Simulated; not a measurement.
# BH₄+ (triplet): one geometry, many settings at scale of all distances = 2.434

Aim: run BH₄+ (triplet) at one geometry under a spread of methods and options, and see what each costs and gives.

Program: an electronic-structure code, Gaussian basis. Level of theory: the settings change from run to run. These are calculated values, not measurements.

20 further runs of the same task are left out: 2 for a known fault of the program, 1 for a mislabelled method, 13 that didn't finish, 4 set aside as unsound or not needed.

**1. The geometry**

The geometry derives from a PBE0/def2-TZVP stationary point (not a proven minimum). All distances are scaled together.

5 atoms, charge 1, spin multiplicity 3.

Atoms are counted from 1 here; the program's logs count them from 0.

No contacts short enough for the rule that draws bonds.

**2. BCCD on UHF/cc-pVDZ**

Contents of in.yaml:

```yaml
crystal:
  periodic: [false, false, false]
  atoms:
    - {symbol: B, position_ang: [0.000000, 0.000000, 0.000000]}
    - {symbol: H, position_ang: [1.150004, 1.183642, 2.573478]}
    - {symbol: H, position_ang: [-1.182414, -1.146131, 2.575769]}
    - {symbol: H, position_ang: [-1.148636, 1.147392, -2.590451]}
    - {symbol: H, position_ang: [1.181047, -1.184903, -2.558797]}
basis:
  gaussian: {orbitals: cc-pVDZ}
total_charge: 1
magnetization: {spin_polarized: true, initial_magnetization: 2}
correlation: {method: bccd, electrons: all}
output: {forces: true}
```

On the command line:

```bash
$ dft run in.yaml --threads 1 --pin off --events-out ev --progress --plain --max-ram 2393MiB
```

Standard output (excerpt; [...] marks lines left out):

```text
Functional definition: HF
  name "HF"
  cite "Fock, Z. Phys. 61, 126 (1930) doi:10.1007/BF01340294"
  parent pbe
[...]
303 factors; integrals over basis functions are off by at most 6.1e-4 eV
[...]
mean field -713.92502886 eV, -26.2362608948 hartree, gradient 6.3e-7 eV, S^2 3.034128; 22 other end points of the search recorded, 0 dependent functions left out
determinant -713.92502886 eV, -26.2362608948 hartree, with singles and doubles -715.56917232 eV, -26.2966820525 hartree
determinant -710.94601412 eV, -26.1267841225 hartree, with singles and doubles -711.29840036 eV, -26.1397340778 hartree
determinant -710.92956257 eV, -26.1261795390 hartree, with singles and doubles -711.28689933 eV, -26.1393114230 hartree
determinant -710.86138721 eV, -26.1236741408 hartree, with singles and doubles -711.12924761 eV, -26.1335178289 hartree
determinant -710.80133149 eV, -26.1214671339 hartree, with singles and doubles -711.07265838 eV, -26.1314382131 hartree
determinant -709.42746978 eV, -26.0709786472 hartree, with singles and doubles -713.59384375 eV, -26.2240900666 hartree
reference -713.92502886 eV, -26.2362608948 hartree; 5, 3 occupied and 29, 31 virtual orbitals, 303 factors
second order -0.90932053 eV of doubles, -0.00000000 eV of singles
cycle   1  -1.64657059 eV  change   -4.0e-2 eV  update   1.3e-2
[...]
cycle  42  -1.64096265 eV  change    1.1e-7 eV  update   1.5e-7
[...]
WARN: the results are in doubt because the forces break the atoms' symmetry
Total energy: -715.56599151 eV, -26.2965651600 hartree
Atom 0 at     0.000000     0.000000     0.000000 Å, force     0.005137     0.004940    -0.014072 eV/Å
Atom 1 at     1.150004     1.183642     2.573478 Å, force    -0.039115    -0.039745    -0.049648 eV/Å
Atom 2 at    -1.182414    -1.146131     2.575769 Å, force     0.035469     0.034856    -0.042217 eV/Å
Atom 3 at    -1.148636     1.147392    -2.590451 Å, force     0.003647    -0.004423     0.053028 eV/Å
Atom 4 at     1.181047    -1.184903    -2.558797 Å, force    -0.005138     0.004371     0.052909 eV/Å
Dipole moment:     0.000785     0.000833     0.003622 e Å
In doubt: the forces break the atoms' symmetry
```

Wall time 3.2 s (1 thread of Arm Neoverse V2, shared host).

From the report: ⟨S²⟩ of the determinant 3.034 (pure triplet: 2.00); correlation -1.6410 eV; largest double amplitude 0.14. The determinant is far from a pure spin state, so its energy mixes those of several spin states (harmless only where they are near-degenerate, as at dissociation). The program marks this result as in doubt; its last lines say why.

**3. BCCD(T)/cc-pVDZ**

in.yaml, as its differences from that of step 2:

```diff
@@ -11,4 +11,6 @@
 total_charge: 1
-magnetization: {spin_polarized: true, initial_magnetization: 2}
-correlation: {method: bccd, electrons: all}
-output: {forces: true}
+magnetization: {spin_polarized: false, initial_magnetization: 2}
+hamiltonian: {xc: {name: PBE}}
+correlation: {method: bccd_t, electrons: all}
+accuracy: high
+scf: {lower_state_search: full}
```

Same command.

Standard output (excerpt; [...] marks lines left out):

```text
Functional definition: PBE
  name "PBE"
  cite "Perdew, Burke & Ernzerhof, Phys. Rev. Lett. 77, 3865 (1996) doi:10.1103/PhysRevLett.77.3865"
  parent pbe
[...]
618 factors; integrals over basis functions are off by at most 2.5e-9 eV
[...]
mean field -714.72288546 eV, -26.2655815842 hartree, gradient 1.7e-8 eV, S^2 2.000000; 19 other end points of the search recorded, 0 dependent functions left out
[...]
unrestricted determinant -713.92505298 eV, -26.2362617811 hartree, S^2 3.0341
reference -708.32677751 eV, -26.0305289525 hartree; 5, 3 occupied and 29, 31 virtual orbitals, 618 factors
second order -4.36373113 eV of doubles, -0.76111598 eV of singles
cycle   1  -3.98488239 eV  change    -1.4e0 eV  update   1.6e-1
[...]
cycle  40  -7.22321658 eV  change  -3.0e-10 eV  update  2.8e-10
perturbative correction -0.03153882 eV, -0.0011590302 hartree
WARN: these amplitudes may be one of several solutions (largest doubles amplitude 0.71, level shift 9.19 eV)
Total energy: -715.58153291 eV, -26.2971362958 hartree
```

Run time: 10 s. Hardware: 1 thread of Arm Neoverse V2, shared host.

From the report: correlation -7.2548 eV; largest double amplitude 0.71. The report flags that the cluster equations may have other roots.

**4. MP2 on ROHF/cc-pVDZ**

in.yaml, as its differences from that of step 3:

```diff
@@ -12,5 +12,3 @@
 magnetization: {spin_polarized: false, initial_magnetization: 2}
-hamiltonian: {xc: {name: PBE}}
-correlation: {method: bccd_t, electrons: all}
+correlation: {method: mp2, electrons: outside_noble_gas}
 accuracy: high
-scf: {lower_state_search: full}
```

Same command.

Standard output (excerpt; [...] marks lines left out):

```text
Functional definition: HF
  name "HF"
  cite "Fock, Z. Phys. 61, 126 (1930) doi:10.1007/BF01340294"
  parent pbe
[...]
618 factors; integrals over basis functions are off by at most 2.5e-9 eV
[...]
mean field -709.36056902 eV, -26.0685200897 hartree, gradient 1.1e-8 eV, S^2 2.000000; 4 other end points of the search recorded, 0 dependent functions left out
[...]
unrestricted determinant -713.92505298 eV, -26.2362617811 hartree, S^2 3.0341
1 core orbitals not correlated: weight in the atoms' cores, before any rotation towards them, 1.000 or more for the frozen orbitals, at most 0.000 for the correlated occupied ones
reference -709.36056902 eV, -26.0685200897 hartree; 4, 2 occupied and 29, 31 virtual orbitals, 618 factors
second order -3.58035445 eV of doubles, -0.00093868 eV of singles
WARN: the method's energy lies above the unrestricted determinant's, so it is not that of the lowest state
Total energy: -712.94186215 eV, -26.2001301847 hartree
```

Run time: 0.24 s. Hardware: 1 thread of Arm Neoverse V2, shared host.

The report marks this result as in doubt.

**5. HF/cc-pVDZ**

in.yaml, as its differences from that of step 4:

```diff
@@ -9,6 +9,7 @@
 basis:
-  gaussian: {orbitals: cc-pVDZ}
+  gaussian: {orbitals: cc-pVDZ, point_charges: [{charge: -1.00, position_ang: [6.142, -0.353, 0.421]}]}
 total_charge: 1
 magnetization: {spin_polarized: false, initial_magnetization: 2}
-correlation: {method: mp2, electrons: outside_noble_gas}
-accuracy: high
+hamiltonian: {xc: hf}
+scf: {lower_state_search: light}
+output: {forces: true, orbitals: {seedname: orbitals}}
```

The command is unchanged.

Standard output (excerpt; [...] marks lines left out):

```text
Functional definition: HF
  name "HF"
  cite "Fock, Z. Phys. 61, 126 (1930) doi:10.1007/BF01340294"
  parent pbe
[...]
303 factors; integrals over basis functions are off by at most 5.1e-4 eV
[...]
mean field -711.68320972 eV, -26.1538755610 hartree, gradient 2.2e-5 eV, S^2 2.000000; 2 other end points of the search recorded, 0 dependent functions left out
[...]
reference -711.68320972 eV, -26.1538755610 hartree; 5, 3 occupied and 29, 31 virtual orbitals, 303 factors
Total energy: -711.68320972 eV, -26.1538755610 hartree
Atom 0 at     0.000000     0.000000     0.000000 Å, force     0.213240    -0.086836     0.367079 eV/Å
Atom 1 at     1.150004     1.183642     2.573478 Å, force    -0.858036    -0.967379    -0.136275 eV/Å
Atom 2 at    -1.182414    -1.146131     2.575769 Å, force     1.017328     1.006266    -0.251511 eV/Å
Atom 3 at    -1.148636     1.147392    -2.590451 Å, force    -0.017266     0.019011    -0.006859 eV/Å
Atom 4 at     1.181047    -1.184903    -2.558797 Å, force     0.016967    -0.011348     0.012296 eV/Å
Dipole moment:     0.181622     0.125835     0.626955 e Å
```

It took 0.18 s on 1 thread of Arm Neoverse V2, shared host.

**6. All runs side by side**

Where basis and cores are those of an earlier FCI/cc-pVDZ run (-715.5598 eV), and the state is the same kind, the miss against it is given. † marks a result that the program doubts.

| level | correlated | functions | energy (eV) | from FCI (meV) | time |
| --- | --- | --- | --- | --- | --- |
| BCCD on UHF/cc-pVDZ † | all | 34 | -715.5660 |  | 3.2 s |
| BCCD(T)/cc-pVDZ (on PBE orbitals) † | all | 34 | -715.5815 |  | 10 s |
| MP2 on ROHF/cc-pVDZ † | outside noble gas | 34 | -712.9419 | 2618.0 | 0.24 s |
| HF/cc-pVDZ (beside a point charge) |  | 34 | -711.6832 |  | 0.18 s |

**7. Results**

| quantity | value |
| --- | --- |
| runs | 4 |
| quickest | HF/cc-pVDZ (beside a point charge), 0.18 s |
| slowest | BCCD(T)/cc-pVDZ (on PBE orbitals) †, 10 s |

In words: Total energies in different bases, with other cores or another treatment of relativity can't be set against each other. BCCD(T)/cc-pVDZ (on PBE orbitals) † took 56 times as long as HF/cc-pVDZ (beside a point charge); the jobs differ in more than the method.
